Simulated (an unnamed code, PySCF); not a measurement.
## How well does each level of theory give the equilibrium lattice constant a of zinc-blende BP?

Reference value: 4.525 Å (measured, static lattice: zero-point anharmonic expansion removed; as tabulated in Mejia-Rodriguez and Trickey (2018), arXiv:1807.09216).

Problem. Put these levels in order of the equilibrium lattice constant a that they give for zinc-blende BP, smallest first: PBE-D4 (unnamed code), r²SCAN (unnamed code), r²SCAN-D4 (unnamed code).

Solution. PBE-D4 (4.504 Å), r²SCAN-D4 (4.521 Å), r²SCAN (4.537 Å)

Errors against the reference: PBE-D4 -0.46 %, r²SCAN +0.27 %, r²SCAN-D4 -0.09 %, MP2 (PySCF, 4.487 ± 0.02 Å) -0.84 %. MP2 is left out of the order because its bar is too wide to set it apart from PBE-D4.

A ± on a computed value is a rough bar: the spread of its extrapolation, a floor set from checks against published values, or a statistical error. Cutoffs differ between the levels. The unnamed code's density-functional and Hartree–Fock values are scalar-relativistic unless marked +SOC, with PAW data made under PBE.

Differences are worked out from the printed values.
